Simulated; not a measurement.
**BH2+ (singlet): one geometry, many settings at angle H2–B1–H3 = 142.4°**

Aim: run BH2+ (singlet) at one geometry under a spread of methods and options, and see what each costs and gives.

The runs use an electronic-structure code, Gaussian basis; the settings change from run to run.

7 further runs of the same task are left out: 1 for a known fault of the program, 4 that didn't finish, 2 set aside as unsound or not needed.

### 1 What is computed

The geometry derives from a PBE0/def2-TZVP stationary point (not a proven minimum). One angle is set to the value named; bond lengths are kept.

3 atoms, charge 1, spin multiplicity 1.

Atoms are counted from 1 here; the program's logs count them from 0.

Bond lengths: B1–H2 1.179 Å, B1–H3 1.179 Å. Angles: H2–B1–H3 142.4°.

### 2 CCSDT(Q)/6-31G*

Contents of in.yaml:

```yaml
crystal:
  periodic: [false, false, false]
  atoms:
    - {symbol: B, position_ang: [-0.059723, 0.000000, 0.000000]}
    - {symbol: H, position_ang: [0.320287, 0.000000, -1.116271]}
    - {symbol: H, position_ang: [0.320287, 0.000000, 1.116271]}
basis:
  gaussian: {orbitals: "6-31G*"}
total_charge: 1
magnetization: {spin_polarized: false}
hamiltonian: {xc: {name: r2SCAN}, pseudopotentials: {relativity: scalar}}
correlation: {method: ccsdt_q, electrons: outside_noble_gas}
```

On the command line:

```bash
$ dft run in.yaml --threads 1 --pin off --events-out ev --progress --plain --max-ram 2393MiB
```

Standard output, shortened:

```text
Functional definition: r2SCAN
  name "r2SCAN"
  cite "Furness, Kaplan, Ning, Perdew & Sun, J. Phys. Chem. Lett. 11, 8208 (2020) doi:10.1021/acs.jpclett.0c02405"
  cite "Furness, Kaplan, Ning, Perdew & Sun, J. Phys. Chem. Lett. 11, 9248 (2020) doi:10.1021/acs.jpclett.0c03077"
  parent r2scan
[...]
324 factors; integrals over basis functions are off by at most 2.4e-7 eV
[...]
mean field -696.24841847 eV, -25.5866574446 hartree, gradient 1.2e-6 eV, S^2 0.000000; 0 other end points of the search recorded, 0 dependent functions left out
1 core orbitals not correlated: weight in the atoms' cores, before any rotation towards them, 1.000 or more for the frozen orbitals, at most 0.000 for the correlated occupied ones
reference -692.70989568 eV, -25.4566191305 hartree; 2, 2 occupied and 16, 16 virtual orbitals, 324 factors
second order -1.36136779 eV of doubles, -0.02387500 eV of singles
cycle   1  -1.67467026 eV  change   -2.9e-1 eV  update   3.9e-2
[...]
cycle  11  -1.81893677 eV  change    6.0e-8 eV  update   1.3e-7
perturbative correction -0.00023391 eV, -0.0000085959 hartree
Total energy: -694.52906636 eV, -25.5234724199 hartree
Relativity: scalar
```

Wall time 2.4 s (1 thread of Intel Xeon at 2.50GHz, shared host).

From the report: correlation -1.8192 eV; T1 0.007; largest double amplitude 0.07. The orbitals are Kohn-Sham ones, so correlation energy and T1 don't compare with those on Hartree-Fock orbitals.

### 3 HF/def2-SVP

Contents of in.yaml:

```yaml
crystal:
  periodic: [false, false, false]
  atoms:
    - {symbol: B, position_ang: [-0.059723, 0.000000, 0.000000]}
    - {symbol: H, position_ang: [0.320287, 0.000000, -1.116271]}
    - {symbol: H, position_ang: [0.320287, 0.000000, 1.116271]}
basis:
  gaussian: {orbitals: def2-SVP}
total_charge: 1
magnetization: {spin_polarized: false}
hamiltonian: {xc: hf}
output: {orbitals: {seedname: orbitals}}
```

Launched as before.

Standard output:

```text
Functional definition: HF
  name "HF"
  cite "Fock, Z. Phys. 61, 126 (1930) doi:10.1007/BF01340294"
  parent pbe
  exchange = exact_x
  correlation = 0
250 factors; integrals over basis functions are off by at most 7.6e-4 eV
mean field evaluation 1: about -691.6496 eV, gradient 8.1e0 eV
mean field evaluation 2: about -691.6492 eV, gradient 8.1e0 eV
mean field evaluation 4: about -691.9668 eV, gradient 2.4e-1 eV
mean field evaluation 8: about -691.9673 eV, gradient 1.2e-4 eV
mean field -691.96728348 eV, -25.4293286358 hartree, gradient 1.2e-5 eV, S^2 0.000000; 0 other end points of the search recorded, 0 dependent functions left out
reference -691.96728348 eV, -25.4293286358 hartree; 3, 3 occupied and 21, 21 virtual orbitals, 250 factors
Total energy: -691.96728348 eV, -25.4293286358 hartree
```

Run time: 0.69 s. Hardware: 1 thread of Intel Xeon at 2.50GHz, shared host.

### 4 BCCD(T) on RHF/cc-pVTZ-DK

Edit in.yaml of step 3 so:

```diff
@@ -7,6 +7,6 @@
 basis:
-  gaussian: {orbitals: def2-SVP}
+  gaussian: {orbitals: cc-pVTZ-DK}
 total_charge: 1
 magnetization: {spin_polarized: false}
-hamiltonian: {xc: hf}
-output: {orbitals: {seedname: orbitals}}
+correlation: {method: bccd_t, electrons: outside_noble_gas}
+output: {forces: true}
```

Same command.

Standard output, shortened:

```text
Functional definition: HF
  name "HF"
  cite "Fock, Z. Phys. 61, 126 (1930) doi:10.1007/BF01340294"
  parent pbe
[...]
323 factors; integrals over basis functions are off by at most 1.1e-3 eV
[...]
mean field -692.98719386 eV, -25.4668096507 hartree, gradient 1.8e-6 eV, S^2 0.000000; 0 other end points of the search recorded, 0 dependent functions left out
1 core orbitals not correlated: weight in the atoms' cores, before any rotation towards them, 1.000 or more for the frozen orbitals, at most 0.000 for the correlated occupied ones
reference -692.98719386 eV, -25.4668096507 hartree; 2, 2 occupied and 55, 55 virtual orbitals, 323 factors
second order -1.89017486 eV of doubles, -0.00000000 eV of singles
cycle   1  -2.21780910 eV  change   -3.3e-1 eV  update   3.9e-2
[...]
cycle   8  -2.35606642 eV  change    1.8e-6 eV  update   4.5e-6
perturbative correction -0.02731422 eV, -0.0010037792 hartree
[...]
Total energy: -695.37057450 eV, -25.5543972736 hartree
Relativity: scalar
Atom 0 at    -0.059723     0.000000     0.000000 Å, force     2.355082     0.000000    -0.000000 eV/Å
Atom 1 at     0.320287     0.000000    -1.116271 Å, force    -1.177541     0.000000    -0.404192 eV/Å
Atom 2 at     0.320287     0.000000     1.116271 Å, force    -1.177541    -0.000000     0.404192 eV/Å
Dipole moment:    -0.142092    -0.000000    -0.000000 e Å
```

It took 4.9 s on 1 thread of Intel Xeon at 2.50GHz, shared host.

From the report: correlation -2.3834 eV; largest double amplitude 0.06.

### 5 CASSCF(4,6)/STO-3G

Contents of in.yaml:

```yaml
crystal:
  periodic: [false, false, false]
  atoms:
    - {symbol: B, position_ang: [-0.059723, 0.000000, 0.000000]}
    - {symbol: H, position_ang: [0.320287, 0.000000, -1.116271]}
    - {symbol: H, position_ang: [0.320287, 0.000000, 1.116271]}
basis:
  gaussian: {orbitals: STO-3G}
total_charge: 1
correlation: {active_space: {window: {electrons: 4, orbitals: 6}, states: [{multiplicity: 1, weights: [1, 1]}], root: 1}}
```

The command is unchanged.

Standard output:

```text
Functional definition: HF
  name "HF"
  cite "Fock, Z. Phys. 61, 126 (1930) doi:10.1007/BF01340294"
  parent pbe
  exchange = exact_x
  correlation = 0
92 factors; integrals over basis functions are off by at most 3.5e-8 eV
mean field evaluation 1: about -684.0728 eV, gradient 1.0e1 eV
mean field evaluation 2: about -684.0603 eV, gradient 1.0e1 eV
mean field evaluation 4: about -684.5099 eV, gradient 3.5e-1 eV
mean field evaluation 8: about -684.5105 eV, gradient 3.2e-7 eV
mean field -684.51049737 eV, -25.1552968005 hartree, gradient 8.6e-7 eV, S^2 0.000000; 0 other end points of the search recorded, 0 dependent functions left out
reference -684.51049737 eV, -25.1552968005 hartree; 3, 3 occupied and 4, 4 virtual orbitals, 92 factors
state -685.64358396 eV, -25.1969369648 hartree
state -678.77320526 eV, -24.9444552042 hartree
Total energy: -678.77320526 eV, -24.9444552042 hartree
```

It took 0.37 s on 1 thread of Intel Xeon at 2.50GHz, shared host.

From the report: 225 determinants; active occupations (of the averaged states) 1.95, 1.48, 0.51, 0.03, 0.01, 0.01.

### 6 NEVPT2(4,5)/def2-mTZVP

Contents of in.yaml:

```yaml
crystal:
  periodic: [false, false, false]
  atoms:
    - {symbol: B, position_ang: [-0.059723, 0.000000, 0.000000]}
    - {symbol: H, position_ang: [0.320287, 0.000000, -1.116271]}
    - {symbol: H, position_ang: [0.320287, 0.000000, 1.116271]}
basis:
  gaussian: {orbitals: def2-mTZVP}
total_charge: 1
correlation: {method: sc_nevpt2, electrons: outside_noble_gas, active_space: {window: {electrons: 4, orbitals: 5}}}
output: {forces: true}
```

The command is unchanged.

Standard output, shortened:

```text
Functional definition: HF
  name "HF"
  cite "Fock, Z. Phys. 61, 126 (1930) doi:10.1007/BF01340294"
  parent pbe
[...]
247 factors; integrals over basis functions are off by at most 1.0e-3 eV
[...]
mean field -692.68481233 eV, -25.4556973344 hartree, gradient 1.3e-6 eV, S^2 0.000000; 0 other end points of the search recorded, 0 dependent functions left out
reference -692.68481233 eV, -25.4556973344 hartree; 3, 3 occupied and 22, 22 virtual orbitals, 247 factors
state -693.72008862 eV, -25.4937430363 hartree
state -693.72008862 eV, -25.4937430363 hartree; corrected -694.20777485 eV, -25.5116651747 hartree
[...]
WARN: the results are in doubt because the forces break the atoms' symmetry
Total energy: -694.20777485 eV, -25.5116651747 hartree
Atom 0 at    -0.059723     0.000000     0.000000 Å, force     2.216781     0.000000    -0.223667 eV/Å
Atom 1 at     0.320287     0.000000    -1.116271 Å, force    -1.146462    -0.000000    -0.461164 eV/Å
Atom 2 at     0.320287     0.000000     1.116271 Å, force    -1.070320    -0.000000     0.684831 eV/Å
Dipole moment:    -0.144681     0.000000    -0.011475 e Å
In doubt: the forces break the atoms' symmetry
```

Wall time 3.1 s (1 thread of Intel Xeon at 2.50GHz, shared host).

From the report: 100 determinants; active occupations 1.98, 1.97, 0.02, 0.02, 0.01. Mind the lines of doubt at the end of the log.

### 7 All runs side by side

 † marks a result that the program doubts.

```tsv
level	correlated	functions	energy (eV)	time
CCSDT(Q)/6-31G* (on r2SCAN orbitals, relativity set)	outside noble gas	19	-694.5291	2.4 s
HF/def2-SVP		24	-691.9673	0.69 s
BCCD(T) on RHF/cc-pVTZ-DK	outside noble gas	58	-695.3706	4.9 s
CASSCF(4,6)/STO-3G (excited root 1 of an average)		7	-678.7732	0.37 s
NEVPT2(4,5)/def2-mTZVP †	outside noble gas	25	-694.2078	3.1 s
```

### 8 Summary of results

| quantity | value |
| --- | --- |
| runs | 5 |
| quickest | CASSCF(4,6)/STO-3G (excited root 1 of an average), 0.37 s |
| slowest | BCCD(T) on RHF/cc-pVTZ-DK, 4.9 s |

In words: Total energies in different bases, with other cores or another treatment of relativity can't be set against each other. BCCD(T) on RHF/cc-pVTZ-DK took 13 times as long as CASSCF(4,6)/STO-3G (excited root 1 of an average); the jobs differ in more than the method.
